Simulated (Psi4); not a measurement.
# C3H3N (acrylonitrile): BHLYP/6-311+G(d,p)

What is the energy change on altering one bond length of C3H3N (acrylonitrile) at BHLYP/6-311+G**? 

Program for the calculation: Psi4 1.11.

**Measured values to compare with.**

From NIST CCCBDB, for the gas: dipole moment 3.87 D.

The results are compared with them further down.

## 1. The molecule

C3H3N has 7 atoms, charge 0, and is taken as a singlet. SMILES: `C=CC#N`. The shape is that of a PBE0-D4/def2-TZVP optimisation.

Bond lengths: C1–C2 1.329 Å, C2–C3 1.423 Å, C3–N4 1.152 Å, C1–H5 1.083 Å, C1–H6 1.083 Å, C2–H7 1.085 Å. Angles: C1–C2–C3 122.7°, C2–C3–N4 178.9°, C1–C2–H7 121.5°, C3–C2–H7 115.8°, C2–C1–H5 121.6°, C2–C1–H6 120.6°, H5–C1–H6 117.9°.

## 2. The energy at BHLYP/6-311+G(d,p)

Input file calc.dat:

```
memory 2.2 GB

molecule system {
  0 1
  C
  C 1 r2
  C 2 r3 1 a3
  N 3 r4 1 a4 2 d4
  H 1 r5 2 a5 3 d5
  H 1 r6 5 a6 2 d6
  H 2 r7 1 a7 6 d7

  r2 = 1.329182
  r3 = 1.423464
  a3 = 122.7037
  r4 = 1.151856
  a4 = 153.54889
  d4 = -179.99874
  r5 = 1.083081
  a5 = 121.57348
  d5 = -0.00474
  r6 = 1.082677
  a6 = 117.85583
  d6 = -179.99975
  r7 = 1.084973
  a7 = 121.46456
  d7 = -0.00185
  symmetry c1
}

set {
  basis 6-311+G**
  puream true
  e_convergence 1e-09
  d_convergence 1e-08
  scf_type pk
  dft_radial_points 99
  dft_spherical_points 590
}

energy_value, wavefunction = energy('bhhlyp', return_wfn=True)
oeprop(wavefunction, 'QUADRUPOLE', 'LOWDIN_CHARGES', 'WIBERG_LOWDIN_INDICES', title='BHHLYP')
print_variables()
```

Run with:

```sh
$ psi4 -i calc.dat -o calc.out -n 1
```

calc.out:

```text
[...]
  Running in c1 symmetry.
[...]
  Nuclear repulsion =   90.529370915155468
[...]
  Multiplicity = 1
[...]
  Nalpha       = 14
  Nbeta        = 14
[...]
    Number of basis functions: 106
[...]
   @RKS iter   1:  -170.58932442064341   -7.89807e-01   5.77387e-03 ADIIS/DIIS
[...]
   @RKS iter  12:  -170.77113244980598   -8.55493e-12   3.08633e-09 DIIS
[...]
    Orbital Energies [Eh]
    ---------------------
    Doubly Occupied:
       1A    -14.811041     2A    -10.647085     3A    -10.633908
       4A    -10.633039     5A     -1.049338     6A     -0.941829
       7A     -0.760057     8A     -0.626111     9A     -0.565769
      10A     -0.492848    11A     -0.452720    12A     -0.451186
      13A     -0.405388    14A     -0.347345
[...]
  @RKS Final Energy:  -170.77113244980598
   => Energetics <=
    Nuclear Repulsion Energy =             90.5293709151554680
    One-Electron Energy =                -407.9292164963109144
    Two-Electron Energy =                 159.1739632758979042
    DFT Exchange-Correlation Energy =     -12.5452501445484508
    Empirical Dispersion Energy =           0.0000000000000000
    VV10 Nonlocal Energy =                  0.0000000000000000
    Total Energy =                       -170.7711324498059753
[...]
 Multipole Moments:
 ------------------------------------------------------------------------------------
     Multipole            Electronic (a.u.)      Nuclear  (a.u.)        Total (a.u.)
 ------------------------------------------------------------------------------------
 L = 1.  Multiply by 2.5417464519 to convert [e a0] to [Debye]
 Dipole X            :          0.0000353           -0.0000577           -0.0000224
 Dipole Y            :         -1.9242851            3.1929174            1.2686323
 Dipole Z            :          2.4843931           -3.5320384           -1.0476453
 Magnitude           :                                                    1.6452928
 L = 2.  Multiply by 1.3450342976 to convert [e a0^2] to [Debye ang]
 Quadrupole XX       :        -18.7250955            0.0000001          -18.7250954
 Quadrupole XY       :          0.0010670           -0.0012413           -0.0001743
[...]
```

It took 13 s on 1 thread of Intel Xeon 6975P-C (Granite Rapids), shared host; peak memory 0.98 GiB.

## 3. The distorted shape, same level

Input file job.in:

```
memory 2.2 GB

molecule {
  0 1
  C     -0.814541     1.046829    -0.542533
  C      0.371580     0.105220     0.289410
  C      0.413320    -1.315880     0.218830
  N      0.465120    -2.465750     0.175380
  H     -1.578331     0.583969    -1.155273
  H     -0.814201     2.126689    -0.464483
  H      1.135950     0.570750     0.902750
  symmetry c1
}

set {
  basis                6-311+G**
  puream               true
  e_convergence        1e-09
  d_convergence        1e-08
  scf_type             pk
  dft_radial_points    99
  dft_spherical_points 590
}

energy("bhhlyp")
```

Run with:

```sh
$ psi4 -n 1 job.in job.out
```

job.out:

```text
[...]
  Running in c1 symmetry.
[...]
  Nuclear repulsion =   84.578612244909692
[...]
  Multiplicity = 1
[...]
  Nalpha       = 14
  Nbeta        = 14
[...]
    Number of basis functions: 106
[...]
   @RKS iter   1:  -170.51037920772686   -1.11887e+00   5.27077e-03 DIIS/ADIIS
[...]
   @RKS iter  13:  -170.67101356139983   -8.24230e-12   6.14787e-09 DIIS
[...]
    Orbital Energies [Eh]
    ---------------------
    Doubly Occupied:
       1A    -14.813399     2A    -10.691114     3A    -10.689055
       4A    -10.638478     5A     -1.050326     6A     -0.878403
       7A     -0.781148     8A     -0.602126     9A     -0.531789
      10A     -0.509877    11A     -0.456597    12A     -0.441402
      13A     -0.401401    14A     -0.302435
[...]
  @RKS Final Energy:  -170.67101356139983
   => Energetics <=
    Nuclear Repulsion Energy =             84.5786122449096922
    One-Electron Energy =                -395.9598660959508152
    Two-Electron Energy =                 153.1522387947143784
    DFT Exchange-Correlation Energy =     -12.4419985050730713
    Empirical Dispersion Energy =           0.0000000000000000
    VV10 Nonlocal Energy =                  0.0000000000000000
    Total Energy =                       -170.6710135613998318
[...]
 Multipole Moments:
 ------------------------------------------------------------------------------------
     Multipole            Electronic (a.u.)      Nuclear  (a.u.)        Total (a.u.)
 ------------------------------------------------------------------------------------
 L = 1.  Multiply by 2.5417464519 to convert [e a0] to [Debye]
 Dipole X            :          1.1268891           -1.4384981           -0.3116090
 Dipole Y            :         -3.1541962            4.8417256            1.6875294
 Dipole Z            :          0.6277905           -0.7427096           -0.1149191
 Magnitude           :                                                    1.7199017
[...]
```

Run time: 13 s. Hardware: 1 thread of Intel Xeon 6975P-C (Granite Rapids), shared host; peak memory 0.96 GiB.

## 4. Results

At BHLYP/6-311+G**:

| quantity | value |
| --- | --- |
| first shape: total energy | -170.77113 Eh |
| first shape: dipole moment | 4.18 D |
| first shape: HOMO energy | -9.45 eV |
| first shape: LUMO energy | -0.70 eV |
| first shape: HOMO–LUMO gap | 8.75 eV |
| distorted shape: total energy | -170.67101 Eh |
| distorted shape: dipole moment | 4.37 D |
| distorted shape: HOMO energy | -8.23 eV |
| distorted shape: LUMO energy | -2.27 eV |
| distorted shape: HOMO–LUMO gap | 5.96 eV |
| energy change with the C1–C2 bond stretched from 1.329 to 1.728 Å | 2.724 eV |

With the C1–C2 bond stretched from 1.329 to 1.728 Å the energy rises by 2.72 eV (63 kcal/mol). The first shape isn't relaxed at this level, so the change isn't measured from a minimum. The measured dipole moment is 3.87 D (NIST CCCBDB); the computed value is 0.31 D (8 %) too high.
